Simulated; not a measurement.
**Al2H2 (singlet): PBE, r2SCAN, B97M-V, PBE0, B3LYP, wB97M-V, B2PLYP, RKS PBE0, RPA-PBE over displaced geometries, cc-pVTZ**

Aim: run Al2H2 (singlet) with these functionals over displaced geometries, and hold them against the top wave-function level at the same points.

Method: cc-pVTZ, all electrons in the functionals, frozen cores in the correlation of double hybrids and RPA; program: unnamed code, Gaussian basis.

To be run: PBE, r2SCAN, B97M-V, PBE0, B3LYP, wB97M-V, B2PLYP, RKS PBE0, RPA-PBE, at charge 0, singlet; displaced geometry v1; displaced geometry v2 (not every functional at every point).

8 further runs of the same task are left out: 3 that didn't finish, 5 set aside as unsound or not needed.

### 1 The geometry

The geometry is a PBE0/def2-TZVP stationary point (not a proven minimum).

4 atoms, charge 0, spin multiplicity 1.

Atoms are counted from 1 here; the program's logs count them from 0.

Bond lengths: Al1–Al2 2.634 Å, Al1–H3 1.617 Å, Al1–H4 1.823 Å, Al2–H4 1.894 Å. Angles: Al2–Al1–H3 148.7°, Al2–Al1–H4 46.0°, H3–Al1–H4 102.7°, Al1–Al2–H4 43.8°, Al1–H4–Al2 90.2°.

No dispersion term is added; B97M-V, wB97M-V hold VV10 nonlocal correlation. B3LYP takes the VWN-RPA correlation.

The geometry shown and the zero of energy belong to the point charge 0, singlet. The yardstick, UCCSD(T), and other wave-function levels (R restricted, U unrestricted, valence and pair active spaces) come from earlier runs.

### 2 PBE, charge 0, singlet

in.yaml reads:

```yaml
crystal:
  periodic: [false, false, false]
  atoms:
    - {symbol: Al, position_ang: [0.000000, 0.092491, 1.264725]}
    - {symbol: Al, position_ang: [0.000000, -0.019298, -1.366900]}
    - {symbol: H, position_ang: [0.000000, -0.688202, 2.680370]}
    - {symbol: H, position_ang: [0.000000, -1.271083, 0.054761]}
basis:
  gaussian: {orbitals: cc-pVTZ}
magnetization: {spin_polarized: true, initial_magnetization: 0}
hamiltonian: {xc: {name: PBE}}
output: {orbitals: {seedname: orbitals}}
```

Run with:

```sh
$ dft run in.yaml --threads 1 --pin off --events-out ev --progress --plain --max-ram 2393MiB
```

Log (excerpt; [...] marks lines left out):

```text
Functional definition: PBE
  name "PBE"
  cite "Perdew, Burke & Ernzerhof, Phys. Rev. Lett. 77, 3865 (1996) doi:10.1103/PhysRevLett.77.3865"
  parent pbe
[...]
666 factors; their error is unknown
[...]
mean field -13217.19598172 eV, -485.7229933910 hartree, gradient 4.6e-6 eV, S^2 0.000000; 5 other end points of the search recorded, 0 dependent functions left out
reference -13217.19601851 eV, -485.7229947430 hartree; 14, 14 occupied and 82, 82 virtual orbitals, 666 factors
Total energy: -13217.19601851 eV, -485.7229947430 hartree
```

It took 14 s on 1 thread of Intel Xeon at 2.50GHz, shared host.

From the report: ⟨S²⟩ of the determinant 0.000 (pure singlet: 0.00).

### 3 PBE, displaced geometry v1

in.yaml reads:

```yaml
crystal:
  periodic: [false, false, false]
  atoms:
    - {symbol: Al, position_ang: [0.000555, 0.099848, 1.271500]}
    - {symbol: Al, position_ang: [-0.000278, -0.028084, -1.371278]}
    - {symbol: H, position_ang: [0.047686, -0.637678, 2.633379]}
    - {symbol: H, position_ang: [-0.055091, -1.283373, 0.037572]}
basis:
  gaussian: {orbitals: cc-pVTZ}
magnetization: {spin_polarized: true, initial_magnetization: 0}
hamiltonian: {xc: {name: PBE}}
output: {orbitals: {seedname: orbitals}}
```

Same command.

Log (excerpt; [...] marks lines left out):

```text
Functional definition: PBE
  name "PBE"
  cite "Perdew, Burke & Ernzerhof, Phys. Rev. Lett. 77, 3865 (1996) doi:10.1103/PhysRevLett.77.3865"
  parent pbe
[...]
666 factors; their error is unknown
[...]
mean field -13217.15514340 eV, -485.7214926103 hartree, gradient 8.0e-6 eV, S^2 0.000000; 3 other end points of the search recorded, 0 dependent functions left out
reference -13217.15518014 eV, -485.7214939605 hartree; 14, 14 occupied and 82, 82 virtual orbitals, 666 factors
Total energy: -13217.15518014 eV, -485.7214939605 hartree
```

It took 11 s on 1 thread of Intel Xeon at 2.50GHz, shared host.

From the report: ⟨S²⟩ of the determinant 0.000 (pure singlet: 0.00).

From charge 0, singlet: +40.8 meV.

### 4 PBE, displaced geometry v2

in.yaml reads:

```yaml
crystal:
  periodic: [false, false, false]
  atoms:
    - {symbol: Al, position_ang: [0.081150, 0.090316, 1.258686]}
    - {symbol: Al, position_ang: [-0.083724, -0.013099, -1.361345]}
    - {symbol: H, position_ang: [-0.007104, -0.714427, 2.677744]}
    - {symbol: H, position_ang: [0.076005, -1.352578, 0.070349]}
basis:
  gaussian: {orbitals: cc-pVTZ}
magnetization: {spin_polarized: true, initial_magnetization: 0}
hamiltonian: {xc: {name: PBE}}
output: {orbitals: {seedname: orbitals}}
```

Launched as before.

Log (excerpt; [...] marks lines left out):

```text
Functional definition: PBE
  name "PBE"
  cite "Perdew, Burke & Ernzerhof, Phys. Rev. Lett. 77, 3865 (1996) doi:10.1103/PhysRevLett.77.3865"
  parent pbe
[...]
666 factors; their error is unknown
[...]
mean field -13217.18735350 eV, -485.7226763096 hartree, gradient 5.8e-6 eV, S^2 0.000000; 3 other end points of the search recorded, 0 dependent functions left out
reference -13217.18739032 eV, -485.7226776629 hartree; 14, 14 occupied and 82, 82 virtual orbitals, 666 factors
Total energy: -13217.18739032 eV, -485.7226776629 hartree
```

Run time: 11 s. Hardware: 1 thread of Intel Xeon at 2.50GHz, shared host.

From the report: ⟨S²⟩ of the determinant 0.000 (pure singlet: 0.00).

From charge 0, singlet: +8.6 meV.

### 5 r2SCAN, charge 0, singlet

in.yaml reads:

```yaml
crystal:
  periodic: [false, false, false]
  atoms:
    - {symbol: Al, position_ang: [0.000000, 0.092491, 1.264725]}
    - {symbol: Al, position_ang: [0.000000, -0.019298, -1.366900]}
    - {symbol: H, position_ang: [0.000000, -0.688202, 2.680370]}
    - {symbol: H, position_ang: [0.000000, -1.271083, 0.054761]}
basis:
  gaussian: {orbitals: cc-pVTZ}
magnetization: {spin_polarized: true, initial_magnetization: 0}
hamiltonian: {xc: {name: r2SCAN}}
output: {forces: true}
```

Same command.

Log:

```text
Functional definition: r2SCAN
  name "r2SCAN"
  cite "Furness, Kaplan, Ning, Perdew & Sun, J. Phys. Chem. Lett. 11, 8208 (2020) doi:10.1021/acs.jpclett.0c02405"
  cite "Furness, Kaplan, Ning, Perdew & Sun, J. Phys. Chem. Lett. 11, 9248 (2020) doi:10.1021/acs.jpclett.0c03077"
  parent r2scan
  parameter k0 = 0.174
  parameter k1 = 0.065
  parameter a1 = 4.9479
  exchange = r2scan_x(k0 = k0, k1 = k1, a1 = a1)
  correlation = r2scan_c
666 factors; their error is unknown
mean field evaluation 1: about -13222.0122 eV, gradient 1.0e1 eV
mean field evaluation 2: about -13222.0722 eV, gradient 8.8e0 eV
mean field evaluation 4: about -13223.0146 eV, gradient 9.2e-1 eV
mean field evaluation 8: about -13223.0127 eV, gradient 1.1e-2 eV
mean field evaluation 16: about -13223.0331 eV, gradient 3.6e-1 eV
mean field evaluation 32: about -13223.0127 eV, gradient 7.9e-2 eV
mean field evaluation 64: about -13222.8278 eV, gradient 1.6e0 eV
mean field -13223.04398633 eV, -485.9379035965 hartree, gradient 1.6e-5 eV, S^2 0.341933; 11 other end points of the search recorded, 0 dependent functions left out
the calculation of the forces begins
reference -13223.04400277 eV, -485.9379042007 hartree; 14, 14 occupied and 82, 82 virtual orbitals, 666 factors
Total energy: -13223.04400277 eV, -485.9379042007 hartree
Atom 0 at     0.000000     0.092491     1.264725 Å, force     0.000000    -0.215065    -0.172249 eV/Å
Atom 1 at     0.000000    -0.019298    -1.366900 Å, force    -0.000000     0.025304     0.124823 eV/Å
Atom 2 at     0.000000    -0.688202     2.680370 Å, force    -0.000000     0.081034    -0.008247 eV/Å
Atom 3 at     0.000000    -1.271083     0.054761 Å, force     0.000000     0.108727     0.055673 eV/Å
Dipole moment:     0.000000     0.026328     0.020481 e Å
```

It took 36 s on 1 thread of Intel Xeon at 2.50GHz, shared host.

From the report: ⟨S²⟩ of the determinant 0.342 (pure singlet: 0.00).

### 6 r2SCAN, displaced geometry v1

in.yaml reads:

```yaml
crystal:
  periodic: [false, false, false]
  atoms:
    - {symbol: Al, position_ang: [0.000555, 0.099848, 1.271500]}
    - {symbol: Al, position_ang: [-0.000278, -0.028084, -1.371278]}
    - {symbol: H, position_ang: [0.047686, -0.637678, 2.633379]}
    - {symbol: H, position_ang: [-0.055091, -1.283373, 0.037572]}
basis:
  gaussian: {orbitals: cc-pVTZ}
magnetization: {spin_polarized: true, initial_magnetization: 0}
hamiltonian: {xc: {name: r2SCAN}}
output: {forces: true}
```

Same command.

Log:

```text
Functional definition: r2SCAN
  name "r2SCAN"
  cite "Furness, Kaplan, Ning, Perdew & Sun, J. Phys. Chem. Lett. 11, 8208 (2020) doi:10.1021/acs.jpclett.0c02405"
  cite "Furness, Kaplan, Ning, Perdew & Sun, J. Phys. Chem. Lett. 11, 9248 (2020) doi:10.1021/acs.jpclett.0c03077"
  parent r2scan
  parameter k0 = 0.174
  parameter k1 = 0.065
  parameter a1 = 4.9479
  exchange = r2scan_x(k0 = k0, k1 = k1, a1 = a1)
  correlation = r2scan_c
666 factors; their error is unknown
mean field evaluation 1: about -13221.9825 eV, gradient 1.0e1 eV
mean field evaluation 2: about -13222.1036 eV, gradient 8.6e0 eV
mean field evaluation 4: about -13222.9858 eV, gradient 7.3e-1 eV
mean field evaluation 8: about -13222.9795 eV, gradient 1.1e-2 eV
mean field evaluation 16: about -13223.0003 eV, gradient 3.6e-1 eV
mean field evaluation 32: about -13221.8999 eV, gradient 4.4e0 eV
mean field -13223.01168806 eV, -485.9367166570 hartree, gradient 2.2e-5 eV, S^2 0.346067; 7 other end points of the search recorded, 0 dependent functions left out
the calculation of the forces begins
reference -13223.01170459 eV, -485.9367172646 hartree; 14, 14 occupied and 82, 82 virtual orbitals, 666 factors
Total energy: -13223.01170459 eV, -485.9367172646 hartree
Atom 0 at     0.000555     0.099848     1.271500 Å, force    -0.032481     0.126011    -1.084388 eV/Å
Atom 1 at    -0.000278    -0.028084    -1.371278 Å, force     0.000518     0.031452     0.164020 eV/Å
Atom 2 at     0.047686    -0.637678     2.633379 Å, force     0.026492    -0.349400     0.771662 eV/Å
Atom 3 at    -0.055091    -1.283373     0.037572 Å, force     0.005472     0.191937     0.148706 eV/Å
Dipole moment:    -0.008426     0.017927     0.073738 e Å
```

Run time: 23 s. Hardware: 1 thread of Intel Xeon at 2.50GHz, shared host.

From the report: ⟨S²⟩ of the determinant 0.346 (pure singlet: 0.00).

From charge 0, singlet: +32.3 meV.

### 7 r2SCAN, displaced geometry v2

in.yaml reads:

```yaml
crystal:
  periodic: [false, false, false]
  atoms:
    - {symbol: Al, position_ang: [0.081150, 0.090316, 1.258686]}
    - {symbol: Al, position_ang: [-0.083724, -0.013099, -1.361345]}
    - {symbol: H, position_ang: [-0.007104, -0.714427, 2.677744]}
    - {symbol: H, position_ang: [0.076005, -1.352578, 0.070349]}
basis:
  gaussian: {orbitals: cc-pVTZ}
magnetization: {spin_polarized: true, initial_magnetization: 0}
hamiltonian: {xc: {name: r2SCAN}}
output: {forces: true}
```

Launched as before.

Log:

```text
Functional definition: r2SCAN
  name "r2SCAN"
  cite "Furness, Kaplan, Ning, Perdew & Sun, J. Phys. Chem. Lett. 11, 8208 (2020) doi:10.1021/acs.jpclett.0c02405"
  cite "Furness, Kaplan, Ning, Perdew & Sun, J. Phys. Chem. Lett. 11, 9248 (2020) doi:10.1021/acs.jpclett.0c03077"
  parent r2scan
  parameter k0 = 0.174
  parameter k1 = 0.065
  parameter a1 = 4.9479
  exchange = r2scan_x(k0 = k0, k1 = k1, a1 = a1)
  correlation = r2scan_c
666 factors; their error is unknown
mean field evaluation 1: about -13221.9734 eV, gradient 1.0e1 eV
mean field evaluation 2: about -13221.8972 eV, gradient 9.4e0 eV
mean field evaluation 4: about -13222.9904 eV, gradient 1.0e0 eV
mean field evaluation 8: about -13222.9911 eV, gradient 1.2e-2 eV
mean field evaluation 16: about -13223.0096 eV, gradient 2.4e-1 eV
mean field evaluation 32: about -13221.6209 eV, gradient 4.0e0 eV
mean field -13223.01606926 eV, -485.9368776632 hartree, gradient 2.5e-5 eV, S^2 0.310661; 9 other end points of the search recorded, 0 dependent functions left out
the calculation of the forces begins
reference -13223.01608566 eV, -485.9368782656 hartree; 14, 14 occupied and 82, 82 virtual orbitals, 666 factors
Total energy: -13223.01608566 eV, -485.9368782656 hartree
Atom 0 at     0.081150     0.090316     1.258686 Å, force    -0.024184    -0.560545    -0.051818 eV/Å
Atom 1 at    -0.083724    -0.013099    -1.361345 Å, force     0.021284    -0.148545     0.203606 eV/Å
Atom 2 at    -0.007104    -0.714427     2.677744 Å, force     0.014478     0.216472    -0.136295 eV/Å
Atom 3 at     0.076005    -1.352578     0.070349 Å, force    -0.011577     0.492618    -0.015493 eV/Å
Dipole moment:     0.026832     0.076576    -0.004847 e Å
```

Wall time 30 s (1 thread of Intel Xeon at 2.50GHz, shared host).

From the report: ⟨S²⟩ of the determinant 0.311 (pure singlet: 0.00).

From charge 0, singlet: +27.9 meV.

### 8 B97M-V, charge 0, singlet

in.yaml reads:

```yaml
crystal:
  periodic: [false, false, false]
  atoms:
    - {symbol: Al, position_ang: [0.000000, 0.092491, 1.264725]}
    - {symbol: Al, position_ang: [0.000000, -0.019298, -1.366900]}
    - {symbol: H, position_ang: [0.000000, -0.688202, 2.680370]}
    - {symbol: H, position_ang: [0.000000, -1.271083, 0.054761]}
basis:
  gaussian: {orbitals: cc-pVTZ}
magnetization: {spin_polarized: true, initial_magnetization: 0}
hamiltonian: {xc: {name: B97M-V}}
```

Same command.

Log (excerpt; [...] marks lines left out):

```text
Functional definition: B97M-V
  name "B97M-V"
  cite "Mardirossian & Head-Gordon, J. Chem. Phys. 142, 074111 (2015) doi:10.1063/1.4907719"
  cite "Becke, J. Chem. Phys. 107, 8554 (1997) doi:10.1063/1.475007"
  cite "Vydrov & Van Voorhis, J. Chem. Phys. 133, 244103 (2010) doi:10.1063/1.3521275"
  # Of w^i u^j: cxij and so on, Table III.
[...]
  gx(w, u) = cx00 + cx01*u + cx02*u^2 + (cx10 + cx11*u)*w
[...]
  gos(w, u) = cos00 + cos01*u + cos03*u^3 + cos10*w + cos32*w^3*u^2
[...]
      + integral(e_c_pw_mod_opposite_spin*gos(b97_w_opposite, b97_u_opposite)) + vv10(b, c)
666 factors; their error is unknown
[...]
mean field -13221.80899526 eV, -485.8925185118 hartree, gradient 3.9e-6 eV, S^2 0.000000; 2 other end points of the search recorded, 0 dependent functions left out
reference -13221.80904814 eV, -485.8925204549 hartree; 14, 14 occupied and 82, 82 virtual orbitals, 666 factors
Total energy: -13221.80904814 eV, -485.8925204549 hartree
```

Wall time 19 s (1 thread of Intel Xeon at 2.50GHz, shared host).

From the report: ⟨S²⟩ of the determinant 0.000 (pure singlet: 0.00).

### 9 B97M-V, displaced geometry v1

in.yaml reads:

```yaml
crystal:
  periodic: [false, false, false]
  atoms:
    - {symbol: Al, position_ang: [0.000555, 0.099848, 1.271500]}
    - {symbol: Al, position_ang: [-0.000278, -0.028084, -1.371278]}
    - {symbol: H, position_ang: [0.047686, -0.637678, 2.633379]}
    - {symbol: H, position_ang: [-0.055091, -1.283373, 0.037572]}
basis:
  gaussian: {orbitals: cc-pVTZ}
magnetization: {spin_polarized: true, initial_magnetization: 0}
hamiltonian: {xc: {name: B97M-V}}
```

Launched as before.

Log (excerpt; [...] marks lines left out):

```text
Functional definition: B97M-V
  name "B97M-V"
  cite "Mardirossian & Head-Gordon, J. Chem. Phys. 142, 074111 (2015) doi:10.1063/1.4907719"
  cite "Becke, J. Chem. Phys. 107, 8554 (1997) doi:10.1063/1.475007"
  cite "Vydrov & Van Voorhis, J. Chem. Phys. 133, 244103 (2010) doi:10.1063/1.3521275"
  # Of w^i u^j: cxij and so on, Table III.
[...]
  gx(w, u) = cx00 + cx01*u + cx02*u^2 + (cx10 + cx11*u)*w
[...]
  gos(w, u) = cos00 + cos01*u + cos03*u^3 + cos10*w + cos32*w^3*u^2
[...]
      + integral(e_c_pw_mod_opposite_spin*gos(b97_w_opposite, b97_u_opposite)) + vv10(b, c)
666 factors; their error is unknown
[...]
mean field -13221.78112014 eV, -485.8914941202 hartree, gradient 4.0e-6 eV, S^2 0.000000; 2 other end points of the search recorded, 0 dependent functions left out
reference -13221.78117315 eV, -485.8914960680 hartree; 14, 14 occupied and 82, 82 virtual orbitals, 666 factors
Total energy: -13221.78117315 eV, -485.8914960680 hartree
```

Run time: 17 s. Hardware: 1 thread of Intel Xeon at 2.50GHz, shared host.

From the report: ⟨S²⟩ of the determinant 0.000 (pure singlet: 0.00).

From charge 0, singlet: +27.9 meV.

[end of part 1 of 3]
